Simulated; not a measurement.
System: hcp Hf. Method: r²SCAN+SOC (PAW).

Settings: plane-wave cutoff 560 eV, 18×18×12 k mesh (along the axes of the cell as run), Fermi–Dirac smearing 0.05 eV, PAW data made under PBE.

Shape and atoms are relaxed at each volume.

Pressure at four volumes; x = ln(V/22.298 Å³). One pressure is withheld.

```tsv
V (Å³/atom)	x	P (GPa)
21.406	-0.0408	?
21.852	-0.0202	2.30
22.298	0.0000	-0.01
23.190	0.0392	-4.07
```

Problem. Pass a parabola P(x) through the three rows shown, estimate the bulk modulus and its pressure derivative near zero pressure, and predict the withheld pressure.

Solution. Slopes between the rows: (-0.01 − (2.30))/(0.0000 − (-0.0202)) = -114.36 and (-4.07 − (-0.01))/(0.0392 − (0.0000)) = -103.57 GPa. Their difference over the span 0.0594 is c = 10.79/0.0594 = 181.6 GPa, so P(x) = 2.30 + (-114.36)(x − (-0.0202)) + 181.6 (x − (-0.0202))(x − (0.0000)). At the middle row B = −dP/dx = −[-114.36 + 181.6 × 0.0202] = 110.7 GPa, and B′ = dB/dP = 2c/B = 3.3. At x = -0.0408 the parabola gives 4.81 GPa; the run gives 4.81 GPa. The Birch–Murnaghan fit to the energies at all volumes has B0 = 110 GPa and B′ = 3.2.

Measured, for comparison: bulk modulus 110 GPa (zero-point energy and finite temperature contributions removed; as tabulated in doi:10.1021/acs.jctc.3c00612). Computed less measured: bulk modulus +0.0 %.
